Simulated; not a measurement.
## Property card for Cs

Cs:
```cif
data_Cs
_chemical_formula_sum 'Cs1'
_space_group_name_H-M_alt 'P 1'
_space_group_IT_number 1
_cell_length_a 5.20616
_cell_length_b 5.20616
_cell_length_c 5.20616
_cell_angle_alpha 109.471
_cell_angle_beta 109.471
_cell_angle_gamma 109.471
loop_
_space_group_symop_operation_xyz
  'x, y, z'
loop_
_atom_site_label
_atom_site_type_symbol
_atom_site_fract_x
_atom_site_fract_y
_atom_site_fract_z
_atom_site_occupancy
Cs1 Cs 0.00000 0.00000 0.00000 1
```

Space group Im-3m (No. 229), bcc (W type); conventional cell a = b = c = 6.0116 Å, α = β = γ = 90.00°.

Method: PBEsol (plane waves, PAW). Structure relaxed to zero pressure with the same functional. Other levels are named where they apply.

### Cell and energy

```yaml
volume_per_atom: 108.63 Å³
density: 2.03 g/cm³
```

### Electronic structure

```yaml
electronic_character: metallic (no gap)
Density of states at the Fermi level: 1.4 states/eV per atom (mean over ±0.08 eV)
Gap with spin–orbit coupling: none (metallic)
```

### Mechanics

```yaml
Bulk modulus (Birch–Murnaghan fit): 2.0 GPa
Pressure derivative B′: 3.1
Elastic constants (relaxed ions, GPa): C11 = 2.3, C12 = 1.9, C44 = 1.6
mechanical_stability: stable (all eigenvalues of C positive)
hill_bulk_and_shear_moduli: 2.0 and 0.7 GPa
Young's modulus: 2.0 GPa
Poisson's ratio: 0.34
debye_temperature_from_the_elastic_constants: 42.3 K
```

### Phonons

```yaml
dynamical_stability_on_the_path: stable (no imaginary branch)
zero_point_energy: 4.4 meV/atom
Vibrational entropy at 300 K: 81.6 J/(K·mol of atoms)
```

Measured values beside these (the calculation is for a static lattice, so differences also hold thermal and zero-point effects unless the basis says static lattice):

| quantity | measured | PBEsol | basis and source |
|---|---|---|---|
| a (Å) | 6.039 | 6.012 | static lattice; 0 K; as given in Gábor I. Csonka, John P. Perdew, Adrienn Ruzsinszky et al., Physical Review B (2009), arXiv:0903.4037 |
| B₀ (GPa) | 2.1 | 2.0 | static lattice; 0 K; corrected for temperature and zero-point phonon effects; as given in H. Levämäki, M. P. J. Punkkinen, K. Kokko et al., Physical Review B (2014), arXiv:1402.3671 |
| C11 (GPa) | 2.6 | 2.3 | temperature not stated; as given in arXiv:1601.06701 |
| C12 (GPa) | 2.2 | 1.9 | temperature not stated; as given in arXiv:1601.06701 |
| C44 (GPa) | 1.6 | 1.6 | temperature not stated; as given in arXiv:1601.06701 |

The PBEsol relaxation kept the symmetry of its start. As this level gives no gap, shear constants depend on the k-mesh and smearing (Fermi–Dirac, 0.1 eV here). As this level gives no gap, phonon frequencies hold no LO–TO term and depend on the k-mesh and smearing (Fermi–Dirac, 0.1 eV here). Spin–orbit coupling is left out wherever it is not named.

Potentials: the earlier of the program's two PAW sets. The files were generated under PBE; for other functionals the program regenerates the frozen cores, and for LDA and PBEsol the local potential too.
